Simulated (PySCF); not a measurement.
# lithium fluoride (LiF): geometry, NMR shifts, spin-spin couplings, electronic excitations and core binding energies

Wanted: the NMR shifts, spin-spin couplings, electronic excitations and core binding energies of lithium fluoride (LiF) (`[Li][F]`), by calculation.

The runs use PySCF 2.14.0, with density-fitted response routines of our own; the level of theory stands in each step. All values are computed, except where a source is named. Atoms are numbered from 0 throughout.

**1. The starting structure**

2 atoms, charge 0, multiplicity 1; geometry from: GFN2-xTB. The atoms were then displaced at random by about 0.03 Å, so the start is not that level's minimum.

Bonds of the start (Å): Li0–F1 1.60.

**2. Geometry optimisation at PBE0-D3(BJ)/def2-SVP**

Job settings and geometry (Å):

```
{"job": {"xc": "PBE0", "basis": "def2-SVP", "d3": "d3bj", "grid": 1, "shake": 0.03, "kind": "geom"}, "charge": 0, "multiplicity": 1}
Li     0.824240    -0.081550     0.005770
F     -0.774530    -0.006170    -0.028000
```

Started as:

```
> OMP_NUM_THREADS=1 python probes_run.py task.json out
```

This one command runs all jobs of the session in turn.

**Question.** This job is followed by: GIAO PBE0/pcSseg-1 NMR shielding, non-relativistic, gas phase; B3LYP/pcJ-1 indirect spin-spin coupling, non-relativistic, gas phase; TDDFT PBE0/def2-SVPD, vertical, gas phase, core orbitals frozen in the response; GIAO CAM-B3LYP/pcSseg-2 NMR shielding, non-relativistic, gas phase; delta-SCF UKS SCAN, pcX-2 on the ionised atom, pcseg-1 elsewhere, spin-free X2C. Predict these results of the whole session: point group; rotational constants (main isotopes); ¹⁹F shifts against CFCl3 (PBE0/pcSseg-1); shieldings of Li (PBE0/pcSseg-1); surface potential, 1st and 99th percentile; largest coupling of the table (B3LYP/pcJ-1); lowest singlet (PBE0/def2-SVPD); brightest single state of those computed; lowest triplet; vertical ionisation energy (ΔSCF); Li1s binding energies, SCAN/pcX-2; F1s binding energies, SCAN/pcX-2; range of the shielding of F1.

**Answer**, as computed:

| quantity | value |
| --- | --- |
| point group | Cinfv |
| rotational constants (main isotopes) | 41.96, 41.96 GHz |
| ¹⁹F shifts against CFCl3 (PBE0/pcSseg-1) | -128.9 ppm |
| shieldings of Li (PBE0/pcSseg-1) | Li0 87.8 ppm |
| surface potential, 1st and 99th percentile | -3.09 V and 8.26 V |
| largest coupling of the table (B3LYP/pcJ-1) | ¹J(Li,F) Li0–F1, 170.5 Hz |
| lowest singlet (PBE0/def2-SVPD) | 5.85 eV (212 nm), f = 0.022 |
| brightest single state of those computed | state 10, 8.12 eV, f = 0.045 |
| lowest triplet | 5.78 eV |
| vertical ionisation energy (ΔSCF) | 11.72 eV |
| Li1s binding energies, SCAN/pcX-2 | Li0 64.26 eV |
| F1s binding energies, SCAN/pcX-2 | F1 688.27 eV |
| range of the shielding of F1 | 306.1 to 334.1 ppm |

The start was shaken at random, so part of the energy gained undoes that. Relaxing lowered the energy by 0.039 eV in 3 steps; the close pair that moved most is Li0–F1, from 1.601 to 1.533 Å. At PBE0/pcSseg-1: The largest span, 262 ppm, is at F1, where the paramagnetic term is -168 ppm. In the run at B3LYP/pcJ-1, the largest coupling of the table is Li0–F1, 170.5 Hz, of which the Fermi-contact term gives 181.5 Hz. The one measured coupling, Li0–F1, differs from the computed size by 1.8 Hz; vibrational averaging and surroundings are not included. The lowest singlet, at 5.85 eV, is HOMO→LUMO 0.99 and is weak; of the 10 states computed, the strongest absorption comes from state 10 at 8.12 eV (the last computed, so partners may be missing). The lowest triplet lies 0.07 eV below the lowest singlet (triplets in Tamm-Dancoff, singlets in full TDDFT). ΔSCF puts the ionisation energy at 11.72 eV, 3.63 eV above −ε(HOMO). The dipole moment, 6.14 D, compares with 6.28 D measured. In ppm, F1 moves most: its shielding spreads over 28.0 ppm, from 306.1 (PBE0/pcSseg-1) to 334.1 (CAM-B3LYP/pcSseg-2).

**Sources of the measured values.**

From NIST CCCBDB Release 22 (SRD 101), experimental dipoles, for the gas: dipole moment 6.284 D.

Time and hardware: 6 timed runs behind this (inputs of 2 atoms) needed 0.35 to 1.1 s of wall time each (median 0.69 s), on one thread of AMD EPYC 7R13. For example: B3LYP/pcJ-1 indirect spin-spin coupling, 0.35 s; CAM-B3LYP/pcSseg-2 NMR shielding, 0.57 s; PBE0-D3(BJ)/def2-SVP geometry optimisation, 0.73 s; PBE0/pcSseg-1 NMR shielding, 0.77 s; TDDFT PBE0/def2-SVPD, 1.1 s. Each time covers all that its run computed. The hosts were shared, so the times are rough.
